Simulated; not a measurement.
SnO:
```xyz
4
Lattice="3.7704 0.0000 0.0000 0.0000 3.7704 0.0000 0.0000 0.0000 4.6622" Properties=species:S:1:pos:R:3 pbc="T T T"
Sn     1.8852     0.0000     1.1424
Sn     0.0000     1.8852     3.5198
O      0.0000     0.0000     0.0000
O      1.8852     1.8852     0.0000
```

Relaxed with LDA. Special points in fractions of this cell's reciprocal vectors: Γ (0.000, 0.000, 0.000); X (0.000, 0.500, 0.000); M (0.500, 0.500, 0.000); Z (0.000, 0.000, 0.500); R (0.000, 0.500, 0.500); A (0.500, 0.500, 0.500).

Problem. List the band energies nearest the Fermi level at these points for plane-wave PAW LDA.

Solution. In eV from the Fermi level; about four levels below and three above (degenerate sets whole), none deeper than 8.9 eV; points with the same levels are listed once.

```
k                    below                above
-  -----------------------  -------------------
Γ  -3.62 -3.32 -3.32 -0.03       2.28 4.53 4.53
X  -5.07 -5.07 -2.91 -2.91  3.35 3.35 5.86 5.86
M  -1.96 -1.96 -0.17 -0.17  4.46 4.46 7.63 7.63
Z  -3.34 -3.34 -2.84 -2.28       1.55 2.67 2.67
R  -5.02 -5.02 -1.81 -1.81  2.75 2.75 5.27 5.27
A  -2.94 -2.94 -2.63 -2.63  2.26 2.26 4.33 4.33
```

Space group P4/nmm. The LDA relaxation kept the symmetry of its start; of distortions, only those at the zone centre were tested. A crystal of weakly bound layers computed without a dispersion correction: the cell and the soft elastic constants depend strongly on that. The measured gap is 0.70 eV (temperature not stated; as given in David Waroquiers, Aurélien Lherbier, Anna Miglio et al., Physical Review B (2013), arXiv:1302.6756), which this level misses. Scalar-relativistic: spin–orbit coupling is off unless named, which matters more the heavier the elements.

Potentials: the later of the program's two PAW sets.
